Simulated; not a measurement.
A calculation on 1T (CdI2-type) HfSe2 returned lattice constant a 3.773 Å, lattice parameter c 6.462 Å, formation enthalpy -1.606 eV/atom.

For reference: lattice constant a 3.748 Å (measured, temperature not stated, not corrected to a static lattice; as tabulated in Björkman (2014), arXiv:1406.2436); lattice parameter c 6.153 Å (measured, temperature not stated, zero-point anharmonic expansion removed (computed with revB86b-DF2); no thermal correction; as tabulated in Björkman (2014), arXiv:1406.2436).

### Question
Which level of theory produced these numbers?
A. r²SCAN
B. PBE
C. PBE0
D. r²SCANh

### Answer
D, r²SCANh

The others give: PBE 3.773 Å, 7.023 Å, -1.341 eV/atom; PBE0 3.770 Å, 6.830 Å, -1.543 eV/atom; r²SCAN 3.773 Å, 6.459 Å, -1.554 eV/atom.

Unless a cell is named, each level is at its own relaxed cell (PBE 28.86, PBE0 28.02, r²SCAN 26.54, r²SCANh 26.56 Å³/atom).

Caveats: trigonal Se, which serves as a reference for the formation enthalpy, has a cell well above its measured volume (at least in PBE, r²SCAN and, most of all, PBE0); for a layered or molecular solid the relaxed cell lies over 5 % above the published volume, where the minimum can be shallow (PBE, PBE0, r²SCAN, r²SCANh); the cell comes from a level without a dispersion term, which matters for the spacing of layers, chains or molecules (PBE, PBE0, r²SCAN, r²SCANh). The program's density-functional and Hartree–Fock values are scalar-relativistic unless marked +SOC, with PAW data made under PBE.
